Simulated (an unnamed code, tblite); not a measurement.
## How well does each level of theory give the band gap of chalcopyrite AgGaS2?

Reference value: 2.73 eV (measured, temperature not stated, no zero-point or thermal correction, direct or pseudo-direct at Γ; as tabulated in Ghosh et al. (2024), arXiv:2401.16805).

```tsv
level (code)	value (eV)	cell (Å³/atom)	difference (eV)
GFN1-xTB (tblite)	0.94	21.76	-1.79
LDA (unnamed code)	0.78	21.35	-1.95
LDA+SOC (unnamed code)	0.78 (direct)	21.35	-1.95
BLYP (unnamed code)	0.97	21.35	-1.76
PBE (unnamed code)	1.00	21.35	-1.73
PBEsol+SOC (unnamed code)	0.88 (direct)	21.35	-1.85
RPBE (unnamed code)	1.14	21.35	-1.59
r²SCAN (unnamed code)	1.48	21.35	-1.25
r²SCAN+SOC (unnamed code)	1.47 (direct)	21.35	-1.26
B3LYP (VWN-RPA form) (unnamed code)	2.39	21.35	-0.34
HSE06 (unnamed code)	2.15	21.35	-0.58
HSE06+SOC (unnamed code)	2.14 (direct)	21.35	-0.59
```

Leaving aside GFN1-xTB (doubt noted below): Closest of the ranked levels: B3LYP (VWN-RPA form) (-0.34 eV). Once the reference is moved by up to 0.19 eV (a margin picked here for doubts on the reference and the settings, and for temperature and zero-point motion) and values within 0.03 eV count as equal, the farthest can be LDA+SOC (-1.95 eV) or LDA (-1.95 eV). Within 1 eV: B3LYP (VWN-RPA form), HSE06, HSE06+SOC. All 11 levels lie below the reference.

Density-functional gaps are differences of (generalised) Kohn–Sham levels of a static lattice; semilocal ones lie below quasiparticle gaps as a rule. Measured gaps hold zero-point and thermal shifts unless a correction is named. Spin–orbit coupling is included only where a level's name says +SOC; with heavier elements it mostly lowers gaps and can invert bands.  GFN1-xTB: the gap is read on the k mesh or supercell of the run alone and can be too large. GFN1-xTB: the method was fitted mainly to molecules. Values are at the measured cell (atoms relaxed with PBEsol); GFN1-xTB at the level's own relaxed cell. Cutoffs and k meshes differ between the levels. The unnamed code's density-functional and Hartree–Fock values are scalar-relativistic unless marked +SOC, with PAW data made under PBE.

Differences are worked out from the printed values.

The unnamed code is a quantum-chemistry and plane-wave program.
